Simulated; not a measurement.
We consider rock-salt SrS, described by r²SCAN+rVV10 (plane waves, PAW).

Run with plane-wave cutoff 560 eV, 10×10×10 k mesh, Fermi–Dirac smearing 0.01 eV, scalar-relativistic PAW data made under PBE.

Energies at three volumes about the minimum:

| V (Å³/atom) | E − E_lowest (meV/atom) |
|---|---|
| 26.673 | 1.91 |
| 27.217 | 0.00 |
| 27.761 | 1.78 |

Question: Fit a parabola by hand: where is the minimum, what lattice constant follows, and what is the bulk modulus?

Answer: Slopes: (0.00 − 1.91)/(27.217 − 26.673) = -3.511 and (1.78 − 0.00)/(27.761 − 27.217) = 3.272 meV/Å³. Curvature E″ = 2 × (3.272 − (-3.511))/(27.761 − 26.673) = 12.469 meV/Å⁶. From the middle of the first interval, the slope vanishes at V0 = 26.9450 − (-3.511)/12.469 = 27.227 Å³/atom. B = V0 E″ = 27.227 × 12.469 meV/Å³ × 0.1602 GPa per meV/Å³ = 54.4 GPa. With 8 atoms in the cube, a = (8 × 27.227)^(1/3) = 6.017 Å. The full Birch–Murnaghan fit to all volumes gives V0 = 27.217 Å³/atom and B0 = 54.3 GPa.

Measured, for comparison: lattice constant a 6.024 Å (temperature not stated, not corrected to a static lattice; as tabulated in Roshan et al. (2021), arXiv:2110.13857).
